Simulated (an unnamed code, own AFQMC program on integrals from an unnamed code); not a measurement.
# BSiCl+ (doublet): quantum Monte Carlo beside coupled cluster, cc-pVDZ

How near does AFQMC come to the top of the ladder for BSiCl+ (doublet)?

Program: unnamed code, Gaussian basis, and an in-house AFQMC program on its integrals; all values are calculated. Level of theory: cc-pVDZ, frozen cores. These are calculated values, not measurements.

Plan: PBE (unrestricted); r2SCAN (unrestricted); PBE0 (unrestricted); B3LYP (unrestricted); wB97M-V (unrestricted); B2PLYP (unrestricted); CCSD(T) on ROHF; CCSDT(Q) on ROHF; Phaseless AFQMC, CISD trial on ROHF; Phaseless AFQMC, single-determinant trial on ROHF; Free-projection AFQMC, CISD trial on ROHF; CCSD(T) on UHF; CCSDT(Q) on UHF; CCSD(T) on UHF; MP2 on UHF; PBE (unrestricted); r2SCAN (unrestricted); PBE0 (unrestricted); B3LYP (unrestricted); wB97M-V (unrestricted); B2PLYP (unrestricted); Phaseless AFQMC, CISD trial on UHF; Free-projection AFQMC, CISD trial on UHF.

4 further runs of the same task are left out: 4 that didn't finish.

**1. What is computed**

The geometry is a PBE0/def2-TZVP stationary point (not a proven minimum) of the parent state, kept for this charge and spin.

3 atoms, charge 1, spin multiplicity 2.

Atoms are counted from 1 here; the program's logs count them from 0.

Bond lengths: B1–Si2 1.913 Å, Si2–Cl3 2.063 Å. Angles: B1–Si2–Cl3 108.8°.

**2. PBE (unrestricted)**

Contents of in.yaml:

```yaml
crystal:
  periodic: [false, false, false]
  atoms:
    - {symbol: B, position_ang: [0.000000, -0.926286, 1.954475]}
    - {symbol: Si, position_ang: [0.000000, 0.557870, 0.746812]}
    - {symbol: Cl, position_ang: [0.000000, -0.159478, -1.187612]}
basis:
  gaussian: {orbitals: cc-pVDZ}
total_charge: 1
magnetization: {spin_polarized: true, initial_magnetization: 1}
hamiltonian: {xc: {name: PBE}}
output: {orbitals: {seedname: orbitals}}
```

Launch:

```bash
$ dft run in.yaml --threads 1 --pin off --events-out ev --progress --plain --max-ram 1843MiB
```

Output (excerpt; [...] marks lines left out):

```text
Functional definition: PBE
  name "PBE"
  cite "Perdew, Burke & Ernzerhof, Phys. Rev. Lett. 77, 3865 (1996) doi:10.1103/PhysRevLett.77.3865"
  parent pbe
[...]
512 factors; integrals over basis functions are off by at most 8.4e-4 eV
[...]
mean field -21053.83695847 eV, -773.7142374206 hartree, gradient 1.0e-5 eV, S^2 0.988586; 12 other end points of the search recorded, 0 dependent functions left out
reference -21053.83698772 eV, -773.7142384954 hartree; 18, 17 occupied and 32, 33 virtual orbitals, 512 factors
Total energy: -21053.83698772 eV, -773.7142384954 hartree
```

Wall time 3.3 s (1 thread of Intel Xeon 6975P-C (Granite Rapids), shared host); peak memory 0.33 GiB.

From the report: ⟨S²⟩ of the determinant 0.989 (pure doublet: 0.75).

**3. r2SCAN (unrestricted)**

Edit in.yaml of step 2 so:

```diff
@@ -10,3 +10,2 @@
 magnetization: {spin_polarized: true, initial_magnetization: 1}
-hamiltonian: {xc: {name: PBE}}
-output: {orbitals: {seedname: orbitals}}
+hamiltonian: {xc: {name: r2SCAN}}
```

The command is unchanged.

Output (excerpt; [...] marks lines left out):

```text
Functional definition: r2SCAN
  name "r2SCAN"
  cite "Furness, Kaplan, Ning, Perdew & Sun, J. Phys. Chem. Lett. 11, 8208 (2020) doi:10.1021/acs.jpclett.0c02405"
  cite "Furness, Kaplan, Ning, Perdew & Sun, J. Phys. Chem. Lett. 11, 9248 (2020) doi:10.1021/acs.jpclett.0c03077"
  parent r2scan
[...]
512 factors; integrals over basis functions are off by at most 8.4e-4 eV
[...]
mean field -21061.97400719 eV, -774.0132684456 hartree, gradient 9.6e-6 eV, S^2 1.306464; 7 other end points of the search recorded, 0 dependent functions left out
reference -21061.97401667 eV, -774.0132687938 hartree; 18, 17 occupied and 32, 33 virtual orbitals, 512 factors
Total energy: -21061.97401667 eV, -774.0132687938 hartree
```

Run time: 9.5 s. Hardware: 1 thread of Intel Xeon 6975P-C (Granite Rapids), shared host; peak memory 0.33 GiB.

From the report: ⟨S²⟩ of the determinant 1.306 (pure doublet: 0.75). The determinant is far from a pure spin state, so its energy mixes those of several spin states (harmless only where they are near-degenerate, as at dissociation).

**4. PBE0 (unrestricted)**

Edit in.yaml of step 3 so:

```diff
@@ -10,2 +10,3 @@
 magnetization: {spin_polarized: true, initial_magnetization: 1}
-hamiltonian: {xc: {name: r2SCAN}}
+hamiltonian: {xc: {name: PBE0}}
+output: {orbitals: {seedname: orbitals}}
```

Launched as before.

Output (excerpt; [...] marks lines left out):

```text
Functional definition: PBE0
  name "PBE0"
  cite "Adamo & Barone, J. Chem. Phys. 110, 6158 (1999) doi:10.1063/1.478522"
  cite "Perdew, Burke & Ernzerhof, Phys. Rev. Lett. 77, 3865 (1996) doi:10.1103/PhysRevLett.77.3865"
  parent pbe
[...]
512 factors; integrals over basis functions are off by at most 8.4e-4 eV
[...]
mean field -21055.45208588 eV, -773.7735922580 hartree, gradient 8.3e-6 eV, S^2 1.255543; 6 other end points of the search recorded, 0 dependent functions left out
reference -21055.45210825 eV, -773.7735930803 hartree; 18, 17 occupied and 32, 33 virtual orbitals, 512 factors
Total energy: -21055.45210825 eV, -773.7735930803 hartree
```

Run time: 3.6 s. Hardware: 1 thread of Intel Xeon 6975P-C (Granite Rapids), shared host; peak memory 0.33 GiB.

From the report: ⟨S²⟩ of the determinant 1.256 (pure doublet: 0.75). The determinant is far from a pure spin state, so its energy mixes those of several spin states (harmless only where they are near-degenerate, as at dissociation).

**5. B3LYP (unrestricted)**

Edit in.yaml of step 4 so:

```diff
@@ -10,3 +10,2 @@
 magnetization: {spin_polarized: true, initial_magnetization: 1}
-hamiltonian: {xc: {name: PBE0}}
-output: {orbitals: {seedname: orbitals}}
+hamiltonian: {xc: {name: B3LYP}}
```

The command is unchanged.

Output (excerpt; [...] marks lines left out):

```text
Functional definition: B3LYP
  name "B3LYP"
  cite "Stephens, Devlin, Chabalowski & Frisch, J. Phys. Chem. 98, 11623 (1994) doi:10.1021/j100096a001"
  cite "Becke, Phys. Rev. A 38, 3098 (1988) doi:10.1103/PhysRevA.38.3098"
  cite "Lee, Yang & Parr, Phys. Rev. B 37, 785 (1988) doi:10.1103/PhysRevB.37.785"
  cite "Vosko, Wilk & Nusair, Can. J. Phys. 58, 1200 (1980) doi:10.1139/p80-159"
[...]
512 factors; integrals over basis functions are off by at most 8.4e-4 eV
[...]
mean field -21064.78342803 eV, -774.1165127569 hartree, gradient 9.5e-6 eV, S^2 1.101268; 7 other end points of the search recorded, 0 dependent functions left out
reference -21064.78362717 eV, -774.1165200752 hartree; 18, 17 occupied and 32, 33 virtual orbitals, 512 factors
Total energy: -21064.78362717 eV, -774.1165200752 hartree
```

Wall time 4.9 s (1 thread of Intel Xeon 6975P-C (Granite Rapids), shared host); peak memory 0.33 GiB.

From the report: ⟨S²⟩ of the determinant 1.101 (pure doublet: 0.75).

**6. wB97M-V (unrestricted)**

Edit in.yaml of step 5 so:

```diff
@@ -10,2 +10,3 @@
 magnetization: {spin_polarized: true, initial_magnetization: 1}
-hamiltonian: {xc: {name: B3LYP}}
+hamiltonian: {xc: {name: wB97M-V}}
+output: {orbitals: {seedname: orbitals}}
```

Launched as before.

Output (excerpt; [...] marks lines left out):

```text
Functional definition: wB97M-V
  name "wB97M-V"
  cite "Mardirossian & Head-Gordon, J. Chem. Phys. 144, 214110 (2016) doi:10.1063/1.4952647"
  cite "Becke, J. Chem. Phys. 107, 8554 (1997) doi:10.1063/1.475007"
  cite "Vydrov & Van Voorhis, J. Chem. Phys. 133, 244103 (2010) doi:10.1063/1.3521275"
  # Of w^i u^j: cxij and so on, Table III.
[...]
  gx(w, u) = 1 - cx + cx01*u + cx10*w
[...]
512 factors; integrals over basis functions are off by at most 8.4e-4 eV
148 factors; integrals over basis functions are off by at most 1.3e-5 eV
[...]
mean field -21062.42414371 eV, -774.0298106576 hartree, gradient 3.4e-6 eV, S^2 1.048820; 4 other end points of the search recorded, 0 dependent functions left out
reference -21062.42417548 eV, -774.0298118251 hartree; 18, 17 occupied and 32, 33 virtual orbitals, 512 factors
Total energy: -21062.42417548 eV, -774.0298118251 hartree
```

Wall time 15 s (1 thread of Intel Xeon 6975P-C (Granite Rapids), shared host); peak memory 0.33 GiB.

From the report: ⟨S²⟩ of the determinant 1.049 (pure doublet: 0.75).

**7. B2PLYP (unrestricted)**

Edit in.yaml of step 6 so:

```diff
@@ -10,3 +10,3 @@
 magnetization: {spin_polarized: true, initial_magnetization: 1}
-hamiltonian: {xc: {name: wB97M-V}}
-output: {orbitals: {seedname: orbitals}}
+hamiltonian: {xc: {name: B2PLYP}}
+correlation: {electrons: outside_noble_gas}
```

Launched as before.

Output (excerpt; [...] marks lines left out):

```text
Functional definition: B2PLYP
  name "B2PLYP"
  cite "Grimme, J. Chem. Phys. 124, 034108 (2006) doi:10.1063/1.2148954"
  cite "Becke, Phys. Rev. A 38, 3098 (1988) doi:10.1103/PhysRevA.38.3098"
  cite "Lee, Yang & Parr, Phys. Rev. B 37, 785 (1988) doi:10.1103/PhysRevB.37.785"
[...]
512 factors; integrals over basis functions are off by at most 8.4e-4 eV
[...]
mean field -21053.48167013 eV, -773.7011808148 hartree, gradient 1.3e-6 eV, S^2 1.400411; 10 other end points of the search recorded, 0 dependent functions left out
11 core orbitals not correlated: weight in the atoms' cores, before any rotation towards them, 1.000 or more for the frozen orbitals, at most 0.000 for the correlated occupied ones
reference -21053.48179670 eV, -773.7011854661 hartree; 7, 6 occupied and 32, 33 virtual orbitals, 512 factors
second order -8.12271458 eV of doubles, -0.00000000 eV of singles
Total energy: -21055.67492963 eV, -773.7817816150 hartree
```

Run time: 18 s. Hardware: 1 thread of Intel Xeon 6975P-C (Granite Rapids), shared host; peak memory 0.33 GiB.

From the report: ⟨S²⟩ of the determinant 1.400 (pure doublet: 0.75). The determinant is far from a pure spin state, so its energy mixes those of several spin states (harmless only where they are near-degenerate, as at dissociation).

**8. CCSD(T) on ROHF**

Edit in.yaml of step 7 so:

```diff
@@ -9,4 +9,3 @@
 total_charge: 1
-magnetization: {spin_polarized: true, initial_magnetization: 1}
-hamiltonian: {xc: {name: B2PLYP}}
-correlation: {electrons: outside_noble_gas}
+magnetization: {spin_polarized: false, initial_magnetization: 1}
+correlation: {method: ccsd_t, electrons: outside_noble_gas, hamiltonian_folder: ham}
```

Launched as before.

Output (excerpt; [...] marks lines left out):

```text
Functional definition: HF
  name "HF"
  cite "Fock, Z. Phys. 61, 126 (1930) doi:10.1007/BF01340294"
  parent pbe
[...]
512 factors; integrals over basis functions are off by at most 8.4e-4 eV
[...]
mean field -21026.00268169 eV, -772.6913466156 hartree, gradient 1.9e-6 eV, S^2 0.750000; 11 other end points of the search recorded, 0 dependent functions left out
[...]
11 core orbitals not correlated: weight in the atoms' cores, before any rotation towards them, 1.000 or more for the frozen orbitals, at most 0.000 for the correlated occupied ones
reference -21025.44864973 eV, -772.6709863165 hartree; 7, 6 occupied and 32, 33 virtual orbitals, 512 factors
second order -7.17522323 eV of doubles, -0.04745114 eV of singles
cycle   1  -8.44251316 eV  change   -9.9e-7 eV  update   4.4e-6
perturbative correction -0.44572013 eV, -0.0163799125 hartree
Total energy: -21034.33688301 eV, -772.9976228651 hartree
```

Run time: 14 s. Hardware: 1 thread of Intel Xeon 6975P-C (Granite Rapids), shared host; peak memory 0.33 GiB.

From the report: correlation -8.8882 eV; T1 0.046; largest double amplitude 0.22.

This run also writes the integrals to the folder ham.

**9. CCSDT(Q) on ROHF**

Edit in.yaml of step 8 so:

```diff
@@ -10,2 +10,2 @@
 magnetization: {spin_polarized: false, initial_magnetization: 1}
-correlation: {method: ccsd_t, electrons: outside_noble_gas, hamiltonian_folder: ham}
+correlation: {method: ccsdt_q, electrons: outside_noble_gas}
```

Launched as before.

Output (excerpt; [...] marks lines left out):

```text
Functional definition: HF
  name "HF"
  cite "Fock, Z. Phys. 61, 126 (1930) doi:10.1007/BF01340294"
  parent pbe
[...]
958 factors; integrals over basis functions are off by at most 1.8e-7 eV
[...]
mean field -21026.00276440 eV, -772.6913496553 hartree, gradient 1.4e-6 eV, S^2 0.750000; 11 other end points of the search recorded, 0 dependent functions left out
[...]
reference -21025.44874318 eV, -772.6709897509 hartree; 7, 6 occupied and 32, 33 virtual orbitals, 958 factors
second order -7.17524107 eV of doubles, -0.04745111 eV of singles
cycle   1  -7.87815821 eV  change   -6.5e-1 eV  update   1.4e-1
[...]
cycle  34  -8.95595240 eV  change   -1.2e-7 eV  update   1.3e-6
perturbative correction -0.04191353 eV, -0.0015402939 hartree
Total energy: -21034.44660911 eV, -773.0016552249 hartree
```

Run time: 54 s. Hardware: 1 thread of Intel Xeon 6975P-C (Granite Rapids), shared host; peak memory 0.64 GiB.

From the report: correlation -8.9979 eV; T1 0.049; largest double amplitude 0.27.

**10. Phaseless AFQMC, CISD trial on ROHF**

It reads the integrals that the CCSD(T) run on this determinant wrote.

Launch:

```bash
$ afqmc ham --method phaseless --trial cisd --walkers 60 --populations 1 --least-time 40 --time-step 0.005 --steps-per-block 50 --equilibration-blocks 28 --max-blocks 300 --target-error 0.00043 --factor-cut 1e-05 --start spin_pure --seed 707 --release-times 0.24,0.51,0.99,1.62,2.4 --release-step 0.03 --release-every 4 --taylor-order 6
```

Output:

```text
orbitals 39  electrons 7 6  factors 295 of 512
reference energy -772.67098632 Eh
CCSD correlation -0.31025636 Eh in 22 cycles, weight of the determinant in the CISD state 0.7611
energy of the start -772.981242 Eh
 block  time / (1/Eh)  mean weight  energy / Eh
     1     0.250  1.0009  -772.973932
     2     0.500  1.0008  -772.978551
     3     0.750  0.9994  -772.982996
     4     1.000  0.9998  -772.988421
     5     1.250  0.9995  -772.993565
     6     1.500  0.9992  -772.992162
     7     1.750  0.9979  -772.984849
     8     2.000  1.0007  -772.983507
     9     2.250  1.0023  -772.992801
    10     2.500  0.9997  -773.006355
    17     4.250  1.0009  -773.002648
    25     6.250  1.0003  -772.989339
    33     8.250  0.9981  -772.991502
    41    10.250  1.0010  -773.005234
    49    12.250  0.9992  -772.995026
    57    14.250  0.9998  -772.990960
    65    16.250  1.0023  -773.004419
    73    18.250  1.0016  -772.989239
    81    20.250  0.9973  -773.009750
    89    22.250  0.9973  -772.992221
    97    24.250  0.9993  -772.992665
   105    26.250  1.0022  -772.985372
   113    28.250  0.9994  -773.011320
   121    30.250  1.0003  -772.992412
   129    32.250  0.9987  -773.003336
   137    34.250  1.0004  -772.983801
   145    36.250  1.0007  -773.001559
   153    38.250  1.0029  -772.990745
   161    40.250  1.0013  -772.984493
   169    42.250  1.0018  -772.998735
   177    44.250  1.0006  -773.020436
   185    46.250  1.0032  -772.999443
   193    48.250  0.9984  -773.003726
   201    50.250  1.0016  -773.012493
   209    52.250  1.0005  -772.989331
   217    54.250  1.0023  -773.000463
   225    56.250  0.9985  -772.997270
   233    58.250  0.9980  -772.996643
   241    60.250  1.0001  -772.978373
   249    62.250  0.9974  -773.007505
   257    64.250  0.9983  -773.005500
   265    66.250  0.9995  -772.995974
   273    68.250  1.0004  -772.984157
   281    70.250  0.9995  -773.001657
   289    72.250  0.9996  -773.007819
   297    74.250  1.0006  -772.992979
   305    76.250  0.9982  -772.987390
   313    78.250  0.9990  -773.006219
   321    80.250  1.0006  -772.992499
blocks merged  error / Eh  count
     1  0.000518  300
     2  0.000662  150
     4  0.000824  75
     8  0.000970  37
    16  0.001090  18
    32  0.001176  9
released: time / (1/Eh)  energy / Eh  error  mean overlap
  0.24  -772.998464  0.001150  1.0001
  0.51  -773.000080  0.000974  0.9824
  0.99  -773.000349  0.001117  0.9724
  1.62  -773.000482  0.001790  0.9718
  2.40  -772.998476  0.002158  1.0316
energy -772.996992 +/- 0.001090 Eh
```

Energy -21034.3197 ± 0.0297 eV. Caveats: constraint bias not in the error; error above the target.

**11. Phaseless AFQMC, single-determinant trial on ROHF**

It reads the integrals that the CCSD(T) run on this determinant wrote.

Launch:

```bash
$ afqmc ham --method phaseless --trial hf --walkers 120 --populations 1 --least-time 40 --time-step 0.005 --steps-per-block 20 --equilibration-blocks 112 --max-blocks 600 --target-error 0.00129 --factor-cut 1e-05 --start spin_pure --seed 5267 --taylor-order 6
```

Output:

```text
orbitals 39  electrons 7 6  factors 295 of 512
reference energy -772.67098632 Eh
CCSD correlation -0.31025636 Eh in 22 cycles, weight of the determinant in the CISD state 0.7611
energy of the start -772.670987 Eh
 block  time / (1/Eh)  mean weight  energy / Eh
     1     0.100  1.0014  -772.721074
     2     0.200  1.0005  -772.757831
     3     0.300  1.0023  -772.790878
     4     0.400  1.0009  -772.811457
     5     0.500  1.0020  -772.834052
     6     0.600  1.0034  -772.857041
     7     0.700  1.0003  -772.866294
     8     0.800  1.0000  -772.873028
     9     0.900  0.9997  -772.871538
    10     1.000  1.0034  -772.896457
    18     1.800  1.0001  -772.955650
    35     3.500  0.9986  -772.963256
    52     5.200  1.0014  -773.019006
    69     6.900  1.0015  -772.989012
    86     8.600  1.0004  -773.001820
   103    10.300  0.9987  -773.014915
   120    12.000  1.0017  -773.019818
   137    13.700  0.9983  -772.972735
   154    15.400  0.9996  -773.003049
   171    17.100  1.0017  -772.993792
   188    18.800  1.0003  -772.977828
   205    20.500  0.9995  -773.016885
   222    22.200  0.9972  -773.004115
   239    23.900  1.0010  -773.002462
   256    25.600  1.0025  -773.004492
   273    27.300  1.0001  -772.977179
   290    29.000  1.0008  -772.981640
   307    30.700  0.9986  -772.977375
   324    32.400  0.9996  -772.989798
   341    34.100  1.0004  -772.965268
   358    35.800  1.0012  -773.022717
   375    37.500  0.9981  -772.981378
   392    39.200  1.0010  -773.005710
   409    40.900  0.9991  -772.983514
   426    42.600  0.9979  -773.008868
   443    44.300  0.9992  -772.948004
   460    46.000  0.9987  -773.016154
   477    47.700  1.0006  -772.978457
   494    49.400  1.0000  -772.970720
   511    51.100  0.9997  -772.985760
   528    52.800  1.0002  -773.012979
   545    54.500  0.9996  -772.990477
   562    56.200  0.9984  -772.968832
   579    57.900  1.0010  -773.024381
   596    59.600  1.0034  -773.063047
   613    61.300  1.0000  -773.006985
   630    63.000  1.0012  -773.002682
   647    64.700  1.0012  -773.040022
   664    66.400  1.0004  -772.977673
   681    68.100  0.9985  -772.966224
   698    69.800  1.0011  -772.983700
blocks merged  error / Eh  count
     1  0.001010  600
     2  0.001339  300
     4  0.001765  150
     8  0.002170  75
    16  0.002699  37
    32  0.002853  18
    64  0.002973  9
energy -772.992530 +/- 0.002853 Eh
```

Energy -21034.1983 ± 0.0776 eV. Caveats: constraint bias not in the error; error above the target.

**12. Free-projection AFQMC, CISD trial on ROHF**

It reads the integrals that the CCSD(T) run on this determinant wrote.

Launch:

```bash
$ afqmc ham --method free --trial cisd --walkers 60 --time-step 0.03 --max-blocks 80 --target-error 0.00043 --factor-cut 1e-05 --seed 2037 --times 0,0.21,0.42,0.81,1.2,1.8,2.4,3 --taylor-order 8
```

Output:

```text
orbitals 39  electrons 7 6  factors 295 of 512
reference energy -772.67098632 Eh
CCSD correlation -0.31025636 Eh in 22 cycles, weight of the determinant in the CISD state 0.7611
repeat  energy at the last time / Eh  error
    10  -773.000761  0.002855
    20  -772.999625  0.002123
    30  -773.001651  0.001919
    40  -773.001490  0.001773
    50  -773.000603  0.001728
    60  -773.000994  0.001534
    70  -773.000456  0.001408
    80  -773.000385  0.001324
time / (1/Eh)  energy / Eh  error  mean overlap
  0.00  -772.981191  0.000424  1.3142
  0.21  -772.987288  0.000456  1.3153
  0.42  -772.991229  0.000563  1.3132
  0.81  -772.994753  0.000492  1.3224
  1.20  -772.997013  0.000601  1.3143
  1.80  -772.999316  0.000891  1.2997
  2.40  -773.000567  0.001198  1.3351
  3.00  -773.000385  0.001324  1.3417
energy -773.000385 +/- 0.001324 Eh
```

Energy -21034.4120 ± 0.0360 eV. The run doesn't count as converged. Caveats: remainder of the start not in the error; error above the target.

**13. CCSD(T) on UHF**

Edit in.yaml of step 9 so:

```diff
@@ -9,3 +9,3 @@
 total_charge: 1
-magnetization: {spin_polarized: false, initial_magnetization: 1}
-correlation: {method: ccsdt_q, electrons: outside_noble_gas}
+magnetization: {spin_polarized: true, initial_magnetization: 1}
+correlation: {method: ccsd_t, electrons: outside_noble_gas, hamiltonian_folder: ham}
```

Launch:

```bash
$ dft run in.yaml --threads 1 --pin off --events-out ev --progress --plain --max-ram 1843MiB
```

Output (excerpt; [...] marks lines left out):

```text
Functional definition: HF
  name "HF"
  cite "Fock, Z. Phys. 61, 126 (1930) doi:10.1007/BF01340294"
  parent pbe
[...]
512 factors; integrals over basis functions are off by at most 8.4e-4 eV
[...]
mean field -21026.63424622 eV, -772.7145561841 hartree, gradient 4.0e-6 eV, S^2 1.608298; 23 other end points of the search recorded, 0 dependent functions left out
[...]
11 core orbitals not correlated: weight in the atoms' cores, before any rotation towards them, 1.000 or more for the frozen orbitals, at most 0.000 for the correlated occupied ones
reference -21026.63424622 eV, -772.7145561841 hartree; 7, 6 occupied and 32, 33 virtual orbitals, 512 factors
second order -6.01709386 eV of doubles, -0.00000000 eV of singles
cycle   1  -7.22269106 eV  change   -2.4e-6 eV  update   5.1e-6
perturbative correction -0.35158060 eV, -0.0129203487 hartree
Total energy: -21034.20851788 eV, -772.9929055335 hartree
```

Wall time 20 s (1 thread of Intel Xeon 6975P-C (Granite Rapids), shared host); peak memory 0.36 GiB.

From the report: ⟨S²⟩ of the determinant 1.608 (pure doublet: 0.75); correlation -7.5743 eV; T1 0.064; largest double amplitude 0.13. The determinant is far from a pure spin state, so its energy mixes those of several spin states (harmless only where they are near-degenerate, as at dissociation).

This run also writes the integrals to the folder ham.

[end of part 1 of 2]
